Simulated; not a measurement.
Pb (fcc (Cu type)): measured values beside static-lattice DFT from the program (plane waves, PAW), each functional on its own relaxed cell.

Basis and source of the measured values:
- a, V: static lattice; 0 K; as given in Gábor I. Csonka, John P. Perdew, Adrienn Ruzsinszky et al., Physical Review B (2009), arXiv:0903.4037
- B₀: static lattice; 0 K; corrected for temperature and zero-point phonon effects; as given in H. Levämäki, M. P. J. Punkkinen, K. Kokko et al., Physical Review B (2014), arXiv:1402.3671
- C11, C12, C44: temperature not stated; as given in Tobias Brink, Lena Langenohl, Hanna Bishara et al., Physical review. B. (2023), arXiv:2211.14170

```json
[
 {"quantity": "a (Å)", "measured": "4.902", "LDA": "4.882", "PBE": "5.041", "PBE+D3(BJ)": "4.959", "PBEsol": "4.935", "r²SCAN": "4.996", "r²SCAN+D4": "[?]"},
 {"quantity": "V (Å³/atom)", "measured": "29.45", "LDA": "29.08", "PBE": "32.02", "PBE+D3(BJ)": "30.48", "PBEsol": "30.04", "r²SCAN": "31.17", "r²SCAN+D4": "[?]"},
 {"quantity": "B₀ (GPa)", "measured": "47.0", "LDA": "52.6", "PBE": "39.6", "PBE+D3(BJ)": "–", "PBEsol": "47.7", "r²SCAN": "44.0", "r²SCAN+D4": "[?]"},
 {"quantity": "C11 (GPa)", "measured": "50.0", "LDA": "59.4", "PBE": "47.2", "PBE+D3(BJ)": "–", "PBEsol": "54.8", "r²SCAN": "50.4", "r²SCAN+D4": "[?]"},
 {"quantity": "C12 (GPa)", "measured": "42.0", "LDA": "48.2", "PBE": "35.5", "PBE+D3(BJ)": "–", "PBEsol": "43.4", "r²SCAN": "40.8", "r²SCAN+D4": "[?]"},
 {"quantity": "C44 (GPa)", "measured": "15.0", "LDA": "19.5", "PBE": "16.3", "PBE+D3(BJ)": "–", "PBEsol": "18.7", "r²SCAN": "16.0", "r²SCAN+D4": "[?]"}
]
```

Q: What belongs in the gaps?

A: 
- a (Å), r²SCAN+D4: 4.971
- V (Å³/atom), r²SCAN+D4: 30.71
- B₀ (GPa), r²SCAN+D4: 45.9
- C11 (GPa), r²SCAN+D4: 52.6
- C12 (GPa), r²SCAN+D4: 42.7
- C44 (GPa), r²SCAN+D4: 17.1

Errors where the measurement is reduced to the static lattice: a: LDA -0.4 %, PBE 2.8 %, PBE+D3(BJ) 1.2 %, PBEsol 0.7 %, r²SCAN 1.9 %, r²SCAN+D4 1.4 %; V: LDA -1.2 %, PBE 8.7 %, PBE+D3(BJ) 3.5 %, PBEsol 2.0 %, r²SCAN 5.8 %, r²SCAN+D4 4.3 %; B₀: LDA 11.9 %, PBE -15.7 %, PBEsol 1.4 %, r²SCAN -6.4 %, r²SCAN+D4 -2.3 %.

Where the basis is not the static lattice, differences also hold thermal and zero-point effects, which the calculations leave out.

All cells were relaxed under the symmetry of their starts (and spin orders); stability against distortions was not tested throughout. Spin–orbit coupling is left out wherever it is not named.

Potentials: the later of the program's two PAW sets.

The program is a plane-wave DFT code.
